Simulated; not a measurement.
Ge (diamond): measured values beside static-lattice DFT from the program (plane waves, PAW), each functional on its own relaxed cell.

Basis and source of the measured values:
- a, V: static lattice; 0 K; static lattice: zero-point anharmonic expansion removed; as given in Daniel Mejia-Rodriguez, S. B. Trickey, Physical review. B. (2018), arXiv:1807.09216
- B₀: static lattice; 0 K; low-temperature value with the zero-point effect removed; as given in arXiv:2110.11888
- gap: static lattice; measured zero-point renormalisation of 52 meV added back; as given in Anna Miglio, Véronique Brousseau-Couture, Emile Godbout et al., npj Computational Materials (2020), arXiv:2011.12765
- K_Hill, G_Hill: temperature not stated; as given in Cormac Toher, Corey Oses, Jose J. Plata et al., Physical Review Materials (2017), arXiv:1611.05714
- C11, C12, C44: 0 K or low temperature; as given in arXiv:2110.11888

| quantity | measured | LDA | PBE | PBE+D3(BJ) | PBEsol | r²SCAN | r²SCAN+D4 |
|---|---|---|---|---|---|---|---|
| a (Å) | ? | 5.621 | 5.762 | 5.700 | 5.675 | 5.672 | 5.654 |
| V (Å³/atom) | ? | 22.20 | 23.91 | 23.15 | 22.85 | 22.81 | 22.60 |
| B₀ (GPa) | ? | 71.7 | 58.5 | 62.3 | 67.1 | 71.0 | 72.8 |
| gap (eV) | ? | 0.00 | 0.00 | 0.00 | 0.00 | 0.37 | 0.46 |
| K_Hill (GPa) | ? | 71.8 | – | – | 67.2 | 72.0 | 73.8 |
| G_Hill (GPa) | ? | 50.2 | – | – | 47.4 | 55.8 | 56.4 |
| C11 (GPa) | ? | 121 | – | – | 114 | 128 | 130 |
| C12 (GPa) | ? | 47.1 | – | – | 43.8 | 44.2 | 45.9 |
| C44 (GPa) | ? | 61.6 | – | – | 58.0 | 67.7 | 68.7 |

Question: Fill in the missing entries.

Answer: 
- a (Å), measured: 5.644
- V (Å³/atom), measured: 22.47
- B₀ (GPa), measured: 77.3
- gap (eV), measured: 0.79
- K_Hill (GPa), measured: 75.8
- G_Hill (GPa), measured: 55.3
- C11 (GPa), measured: 131
- C12 (GPa), measured: 49.0
- C44 (GPa), measured: 68.0

Errors where the measurement is reduced to the static lattice: a: LDA -0.4 %, PBE 2.1 %, PBE+D3(BJ) 1.0 %, PBEsol 0.6 %, r²SCAN 0.5 %, r²SCAN+D4 0.2 %; V: LDA -1.2 %, PBE 6.4 %, PBE+D3(BJ) 3.0 %, PBEsol 1.7 %, r²SCAN 1.5 %, r²SCAN+D4 0.6 %; B₀: LDA -7.2 %, PBE -24.3 %, PBE+D3(BJ) -19.4 %, PBEsol -13.1 %, r²SCAN -8.1 %, r²SCAN+D4 -5.8 %; gap: LDA -100.0 %, PBE -100.0 %, PBE+D3(BJ) -100.0 %, PBEsol -100.0 %, r²SCAN -53.4 %, r²SCAN+D4 -42.0 %.

Where the basis is not the static lattice, differences also hold thermal and zero-point effects, which the calculations leave out.

All cells were relaxed under the symmetry of their starts (and spin orders); stability against distortions was not tested throughout. Spin–orbit coupling is left out wherever it is not named.

Potentials: the earlier of the program's two PAW sets. The files were generated under PBE; for other functionals the program regenerates the frozen cores, and for LDA and PBEsol the local potential too.

The program is a plane-wave DFT code.
